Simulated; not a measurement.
# Computed properties of TiSe2

TiSe$_{2}$:
```
TiSe2
1.0
    3.43921     0.00000     0.00000
   -1.71960     2.97844     0.00000
    0.00000     0.00000     5.80154
Se Ti
2 1
Direct
  0.33333   0.66667   0.26499
  0.66667   0.33333   0.73501
  0.00000   0.00000   0.00000
```

Space group P-3m1 (No. 164), CdI2 type; conventional cell a = 3.4392 Å, b = 3.4392 Å, c = 5.8015 Å, α = 90.00°, β = 90.00°, γ = 120.00°.

Method: the unnamed program at the LDA level (PAW). Structure relaxed to zero pressure with the same functional. Other levels are named where they apply.

Cell and energy:

```yaml
volume_per_atom: 19.81 Å³
density: 5.75 g/cm³
Formation energy from the elements (no fitted shifts): -1.15 eV/atom
```

Electronic structure:

```yaml
electronic_character: metallic (no gap)
Density of states at the Fermi level: 0.32 states/eV per atom (mean over ±0.08 eV)
Gap with spin–orbit coupling: none (metallic)
```

Mechanics:

```yaml
Bulk modulus (Birch–Murnaghan fit): 42.4 GPa
Pressure derivative B′: 10.2
Elastic constants (relaxed ions, GPa): C11 = 126, C12 = 29.1, C13 = 21.2, C14 = -6.6, C33 = 63.3, C44 = 22.4
mechanical_stability: stable (all eigenvalues of C positive)
hill_bulk_and_shear_moduli: 48.2 and 32.2 GPa
Young's modulus: 79.0 GPa
Poisson's ratio: 0.23
debye_temperature_from_the_elastic_constants: 288 K
```

Charges:

```yaml
bader_charges: Se -0.73, Ti +1.46 e
```

Measured values beside these (the calculation is for a static lattice, so differences also hold thermal and zero-point effects unless the basis says static lattice):

| quantity | measured | LDA | basis and source |
|---|---|---|---|
| a (Å) | 3.536 | 3.439 | temperature not stated; as given in Torbjörn Björkman, The Journal of Chemical Physics (2014), arXiv:1406.2436 |
| c (Å) | 5.996 | 5.802 | temperature not stated; as given in Torbjörn Björkman, The Journal of Chemical Physics (2014), arXiv:1406.2436 |
| C33 (GPa) | 39.0 | 63.3 | temperature not stated; sources disagree; as given in T Björkman, A Gulans, A V Krasheninnikov et al., Journal of Physics Condensed Matter (2012), arXiv:1206.3542 |

The cell was relaxed with LDA under the symmetry of its start. No spin polarisation was allowed. A crystal of weakly bound layers computed without a dispersion correction: the cell and the soft elastic constants depend strongly on that. As this level gives no gap, shear constants depend on the k-mesh and smearing (Fermi–Dirac, 0.1 eV here). The references are the lowest solids computed at this level, not always the standard phases. Scalar-relativistic: spin–orbit coupling is off unless named, which matters more the heavier the elements.

Potentials: the later of the program's two PAW sets.
